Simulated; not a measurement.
## Computed properties of Cr

Cr:
```yaml
crystal:
  lattice:
    - [2.83229, 0.00000, 0.00000]
    - [0.00000, 2.83229, 0.00000]
    - [0.00000, 0.00000, 2.83229]
  atoms:
    - { symbol: Cr, position: [0.00000, 0.00000, 0.00000], spin: 0.9 }
    - { symbol: Cr, position: [0.50000, 0.50000, 0.50000], spin: -0.9 }
```

Space group Im-3m (No. 229), bcc (W type); conventional cell a = b = c = 2.8323 Å, α = β = γ = 90.00°.

Method: plane-wave PAW PBE+D3(BJ). The cell and atoms are relaxed at this level. Other levels are named where they apply.

Cell and energy:

```yaml
volume_per_atom: 11.36 Å³
density: 7.60 g/cm³
```

Electronic structure:

```yaml
electronic_character: metallic (no gap)
Density of states at the Fermi level: 0.33 states/eV per atom (mean over ±0.08 eV)
```

Magnetism:

```yaml
magnetic_order: antiferromagnetic
net_moment: 0.00 μB per atom
```

Measured values beside these (the calculation is for a static lattice, so differences also hold thermal and zero-point effects unless the basis says static lattice):

| quantity | measured | PBE+D3(BJ) | basis and source |
|---|---|---|---|
| a (Å) | 2.877 | 2.832 | static lattice; 0 K; corrected for temperature and zero-point phonon effects; as given in H. Levämäki, M. P. J. Punkkinen, K. Kokko et al., Physical Review B (2014), arXiv:1402.3671 |

The cell was relaxed with PBE+D3(BJ) under the symmetry of its start, as lowered by the spin order. Magnetic state: antiferromagnetic, chosen from 3 collinear starts compared on coarse meshes (ties went to the first, and starts can fall back to one state), not a proven ground state. Textbook magnetic order: a spin-density-wave antiferromagnet. The pairwise dispersion correction was not fitted to metals. Point labels and valley counts follow the cell and symmetry of the run, lower than the named group.

Potentials: the later of the program's two PAW sets.
